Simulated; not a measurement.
# The cluster Au2Se: a spread of methods and bases

How do the results and run time of the cluster Au2Se respond when the settings are drawn wide?

Method: the settings change from run to run; program: unnamed code, Gaussian basis.

1 further run of the same task is left out (set aside as unsound or not needed). Runs told in other sessions of the task aren't counted.

## 1. The molecule

The structure was relaxed beforehand with r2SCAN-D4 in a triple-zeta def2 set. Au takes a core potential in def2 sets; no spin-orbit term is included.

3 atoms, charge 0, spin multiplicity 1.

Atoms are counted from 1 here; the program's logs count them from 0.

Bond lengths: Au1–Se3 2.340 Å, Au2–Se3 2.340 Å. Angles: Au1–Se3–Au2 85.8°.

## 2. wB97/def2-TZVP

Set apart from the defaults: charge +1, multiplicity 2, the search for lower states set to light.

in.yaml

```yaml
crystal:
  periodic: [false, false, false]
  atoms:
    - {symbol: Au, position_ang: [-0.131873, 1.301578, 1.073039]}
    - {symbol: Au, position_ang: [-0.539136, -1.592028, -0.194190]}
    - {symbol: Se, position_ang: [0.671009, 0.290440, -0.878848]}
basis:
  gaussian: {orbitals: def2-TZVP}
total_charge: 1
magnetization: {spin_polarized: true, initial_magnetization: 1}
hamiltonian: {xc: {name: wB97}}
scf: {lower_state_search: light}
output: {forces: true}
```

Launch:

```bash
dft run in.yaml --threads 4 --pin off --events-out ev --progress --plain --max-ram 3916MiB
```

The program printed:

```text
Functional definition: wB97
  name "wB97"
  cite "Chai & Head-Gordon, J. Chem. Phys. 128, 084106 (2008) doi:10.1063/1.2834918"
  cite "Becke, J. Chem. Phys. 107, 8554 (1997) doi:10.1063/1.475007"
  parameter omega = 0.4/bohr
  parameter cx1 = 1.13116
  parameter cx2 = -2.74915
  parameter cx3 = 12.0900
  parameter cx4 = -5.71642
  parameter css1 = -2.55352
  parameter css2 = 11.8926
  parameter css3 = -26.9452
  parameter css4 = 17.0927
  parameter cos1 = 3.99051
  parameter cos2 = -17.0066
  parameter cos3 = 1.07292
  parameter cos4 = 8.88211
  # The coefficients of nought are those of the uniform gas.
  exchange = spin_sum(e_x_unif_sr(omega)*poly(b97_u_x, 1, cx1, cx2, cx3, cx4)) + exact_x_lr(omega)
  correlation = spin_sum(e_c_pw_same_spin*poly(b97_u_same, 1, css1, css2, css3, css4))
      + integral(e_c_pw_opposite_spin*poly(b97_u_opposite, 1, cos1, cos2, cos3, cos4))
1103 factors; their error is unknown
282 factors; integrals over basis functions are off by at most 5.4e-5 eV
mean field evaluation 1: about -72727.5873 eV, gradient 4.3e1 eV
mean field evaluation 2: about -72724.1085 eV, gradient 5.7e1 eV
mean field evaluation 4: about -72734.6896 eV, gradient 2.4e0 eV
mean field evaluation 8: about -72734.7541 eV, gradient 3.6e-1 eV
mean field evaluation 16: about -72734.7222 eV, gradient 1.3e-3 eV
mean field -72734.72224362 eV, -2672.9517410874 hartree, gradient 4.5e-5 eV, S^2 0.756070; 1 other end points of the search recorded, 0 dependent functions left out
the calculation of the forces begins
reference -72734.72223176 eV, -2672.9517406516 hartree; 36, 35 occupied and 92, 93 virtual orbitals, 1103 factors
Total energy: -72734.72223176 eV, -2672.9517406516 hartree
Atom 0 at    -0.131873     1.301578     1.073039 Å, force    -0.086534     0.277232     0.321866 eV/Å
Atom 1 at    -0.539136    -1.592028    -0.194190 Å, force    -0.180863    -0.392974     0.028355 eV/Å
Atom 2 at     0.671009     0.290440    -0.878848 Å, force     0.267397     0.115741    -0.350221 eV/Å
Dipole moment:    -0.186023    -0.080519     0.243642 e Å
```

Wall time 11 s (4 threads of Arm Neoverse V1, shared host).

Largest force 0.456 eV/Å, ⟨S²⟩ 0.756.

## 3. r2SCAN/def2-mTZVP

Options: unrestricted orbitals, D3(BJ) dispersion.

in.yaml

```yaml
crystal:
  periodic: [false, false, false]
  atoms:
    - {symbol: Au, position_ang: [-0.131873, 1.301578, 1.073039]}
    - {symbol: Au, position_ang: [-0.539136, -1.592028, -0.194190]}
    - {symbol: Se, position_ang: [0.671009, 0.290440, -0.878848]}
basis:
  gaussian: {orbitals: def2-mTZVP}
magnetization: {spin_polarized: true, initial_magnetization: 0}
hamiltonian: {xc: {name: r2SCAN}, dispersion: d3bj}
scf: {omitted_lower_state_checks: [starts]}
output: {forces: true}
```

The command is unchanged.

The program printed:

```text
Warning: the engine holds no damping parameters fitted to this dispersion correction and functional, so the run takes those fitted to r2scan beside the three-body term, which d3bj leaves out (hamiltonian.dispersion, under Limitations)
Functional definition: r2SCAN
  name "r2SCAN"
  cite "Furness, Kaplan, Ning, Perdew & Sun, J. Phys. Chem. Lett. 11, 8208 (2020) doi:10.1021/acs.jpclett.0c02405"
  cite "Furness, Kaplan, Ning, Perdew & Sun, J. Phys. Chem. Lett. 11, 9248 (2020) doi:10.1021/acs.jpclett.0c03077"
  parent r2scan
  parameter k0 = 0.174
  parameter k1 = 0.065
  parameter a1 = 4.9479
  exchange = r2scan_x(k0 = k0, k1 = k1, a1 = a1)
  correlation = r2scan_c
these checks for a lower state are left out or cut short: starts
1022 factors; their error is unknown
mean field evaluation 1: about -72739.2033 eV, gradient 1.8e1 eV
mean field evaluation 2: about -72735.3444 eV, gradient 3.2e1 eV
mean field evaluation 4: about -72740.6295 eV, gradient 2.6e0 eV
mean field evaluation 8: about -72740.6326 eV, gradient 1.7e-2 eV
mean field evaluation 16: about -72740.6326 eV, gradient 9.6e-6 eV
mean field -72740.63264543 eV, -2673.1689443477 hartree, gradient 9.2e-6 eV, S^2 0.000000; 0 other end points of the search recorded, 0 dependent functions left out
the calculation of the forces begins
reference -72740.63266595 eV, -2673.1689451019 hartree; 36, 36 occupied and 72, 72 virtual orbitals, 1022 factors
Total energy: -72740.66212101 eV, -2673.1700275554 hartree
Atom 0 at    -0.131873     1.301578     1.073039 Å, force    -0.093854     0.150707     0.249711 eV/Å
Atom 1 at    -0.539136    -1.592028    -0.194190 Å, force    -0.151207    -0.256780     0.071256 eV/Å
Atom 2 at     0.671009     0.290440    -0.878848 Å, force     0.245061     0.106073    -0.320967 eV/Å
Dipole moment:    -0.311423    -0.134798     0.407884 e Å
Checks for a lower state left out: starts
```

It took 5.5 s on 4 threads of Arm Neoverse V1, shared host.

Largest force 0.418 eV/Å, dipole 2.55 D, ⟨S²⟩ 0.000.

## 4. B3LYP5/def2-TZVP

Options: finite nuclei, a point charge of 0.50 e beside it.

in.yaml

```yaml
crystal:
  periodic: [false, false, false]
  atoms:
    - {symbol: Au, position_ang: [-0.131873, 1.301578, 1.073039]}
    - {symbol: Au, position_ang: [-0.539136, -1.592028, -0.194190]}
    - {symbol: Se, position_ang: [0.671009, 0.290440, -0.878848]}
basis:
  gaussian: {orbitals: def2-TZVP, nuclear_model: gaussian, point_charges: [{charge: 0.50, position_ang: [3.667, -0.477, 0.509]}]}
hamiltonian: {xc: {name: B3LYP5}}
output: {forces: true}
```

Launched as before.

The program printed:

```text
Functional definition: B3LYP5
  name "B3LYP5"
  cite "Stephens, Devlin, Chabalowski & Frisch, J. Phys. Chem. 98, 11623 (1994) doi:10.1021/j100096a001"
  cite "Becke, Phys. Rev. A 38, 3098 (1988) doi:10.1103/PhysRevA.38.3098"
  cite "Lee, Yang & Parr, Phys. Rev. B 37, 785 (1988) doi:10.1103/PhysRevB.37.785"
  cite "Vosko, Wilk & Nusair, Can. J. Phys. 58, 1200 (1980) doi:10.1139/p80-159"
  parameter a0 = 0.2
  parameter ax = 0.72
  parameter ac = 0.81
  exchange = (1 - a0 - ax)*slater_x + ax*b88_x + a0*exact_x
  correlation = (1 - ac)*vwn5_c + ac*lyp_c
1074 factors; integrals over basis functions are off by at most 6.0e-4 eV
mean field evaluation 1: about -72732.4043 eV, gradient 3.1e1 eV
mean field evaluation 2: about -72728.8124 eV, gradient 5.2e1 eV
mean field evaluation 4: about -72734.1207 eV, gradient 2.5e0 eV
mean field evaluation 8: about -72734.2489 eV, gradient 4.7e-1 eV
mean field evaluation 16: about -72734.2493 eV, gradient 5.3e-4 eV
mean field -72734.24933844 eV, -2672.9343621426 hartree, gradient 2.3e-5 eV, S^2 0.000000; 0 other end points of the search recorded, 0 dependent functions left out
the calculation of the forces begins
reference -72734.24954625 eV, -2672.9343697795 hartree; 36, 36 occupied and 92, 92 virtual orbitals, 1074 factors
Total energy: -72734.24954625 eV, -2672.9343697795 hartree
Atom 0 at    -0.131873     1.301578     1.073039 Å, force    -0.159333     0.370385     0.526548 eV/Å
Atom 1 at    -0.539136    -1.592028    -0.194190 Å, force    -0.288039    -0.589067     0.114293 eV/Å
Atom 2 at     0.671009     0.290440    -0.878848 Å, force     0.705946     0.163917    -0.538703 eV/Å
Dipole moment:    -0.640556    -0.113238     0.390407 e Å
```

Wall time 2.9 s (4 threads of Arm Neoverse V1, shared host).

Largest force 0.903 eV/Å, dipole 3.64 D.

## 5. HSE06/def2-mTZVP

This run has multiplicity 3, the search for lower states set to off.

in.yaml

```yaml
crystal:
  periodic: [false, false, false]
  atoms:
    - {symbol: Au, position_ang: [-0.131873, 1.301578, 1.073039]}
    - {symbol: Au, position_ang: [-0.539136, -1.592028, -0.194190]}
    - {symbol: Se, position_ang: [0.671009, 0.290440, -0.878848]}
basis:
  gaussian: {orbitals: def2-mTZVP}
magnetization: {spin_polarized: true, initial_magnetization: 2}
hamiltonian: {xc: {name: HSE06}}
scf: {lower_state_search: off}
output: {forces: true}
```

Launched as before.

The program printed:

```text
Functional definition: HSE06
  name "HSE06"
  cite "Heyd, Scuseria & Ernzerhof, J. Chem. Phys. 118, 8207 (2003) doi:10.1063/1.1564060"
  cite "Krukau, Vydrov, Izmaylov & Scuseria, J. Chem. Phys. 125, 224106 (2006) doi:10.1063/1.2404663"
  cite "Heyd & Scuseria, J. Chem. Phys. 120, 7274 (2004) doi:10.1063/1.1668634"
  cite "Ernzerhof & Perdew, J. Chem. Phys. 109, 3313 (1998) doi:10.1063/1.476928"
  cite "Perdew, Burke & Ernzerhof, Phys. Rev. Lett. 77, 3865 (1996) doi:10.1103/PhysRevLett.77.3865"
  parent pbe
  parameter a = 0.25
  parameter omega = 0.11/bohr
  # The whole range is PBE's own exchange, as in plane waves. The composition of these papers is wPBEh.
  exchange = pbe_x - a*pbe_x_sr(omega) + a*exact_x_sr(omega)
  correlation = pbe_c
these checks for a lower state are left out or cut short: stability, starts, cluster_reference, orbital_swaps, neighbouring_geometries, increment
1184 factors; integrals over basis functions are off by at most 3.1e-4 eV
68 factors; integrals over basis functions are off by at most 9.7e-6 eV
mean field evaluation 1: about -72727.1378 eV, gradient 1.8e1 eV
mean field evaluation 2: about -72724.1533 eV, gradient 3.4e1 eV
mean field evaluation 4: about -72728.2603 eV, gradient 1.6e0 eV
mean field evaluation 8: about -72728.3623 eV, gradient 9.7e-2 eV
mean field evaluation 16: about -72728.3624 eV, gradient 1.0e-4 eV
mean field -72728.36240430 eV, -2672.7180213034 hartree, gradient 3.5e-6 eV, S^2 2.010560; 0 other end points of the search recorded, 0 dependent functions left out
the calculation of the forces begins
reference -72728.36244104 eV, -2672.7180226537 hartree; 37, 35 occupied and 71, 73 virtual orbitals, 1184 factors
Total energy: -72728.36244104 eV, -2672.7180226537 hartree
Atom 0 at    -0.131873     1.301578     1.073039 Å, force    -0.316607     0.576541     0.887529 eV/Å
Atom 1 at    -0.539136    -1.592028    -0.194190 Å, force    -0.530505    -0.943208     0.221968 eV/Å
Atom 2 at     0.671009     0.290440    -0.878848 Å, force     0.847112     0.366668    -1.109498 eV/Å
Dipole moment:    -0.017753    -0.007684     0.023252 e Å
Checks for a lower state left out: stability, starts, cluster_reference, orbital_swaps, neighbouring_geometries, increment
```

It took 2.7 s on 4 threads of Arm Neoverse V1, shared host.

Largest force 1.443 eV/Å, dipole 0.15 D, ⟨S²⟩ 2.011.

## 6. The runs in one table

| level | charge | multiplicity | geometry | functions | energy (eV) | time |
| --- | --- | --- | --- | --- | --- | --- |
| wB97/def2-TZVP | 1 | 2 | relaxed | 128 | -72734.722 | 11 s |
| r2SCAN/def2-mTZVP | 0 | 1 | relaxed | 108 | -72740.662 | 5.5 s |
| B3LYP5/def2-TZVP | 0 | 1 | relaxed, point charge | 128 | -72734.250 | 2.9 s |
| HSE06/def2-mTZVP | 0 | 3 | relaxed | 108 | -72728.362 | 2.7 s |

## 7. What came out

| quantity | value |
| --- | --- |
| runs | 4 |
| quickest | HSE06/def2-mTZVP, 2.7 s |
| slowest | wB97/def2-TZVP, 11 s |

The jobs differ in tasks and options as well as level. At the r2SCAN-D4/def2-TZVP geometry and in the same state, the sound runs without point charges leave forces up to 0.42 eV/Å (r2SCAN/def2-mTZVP).
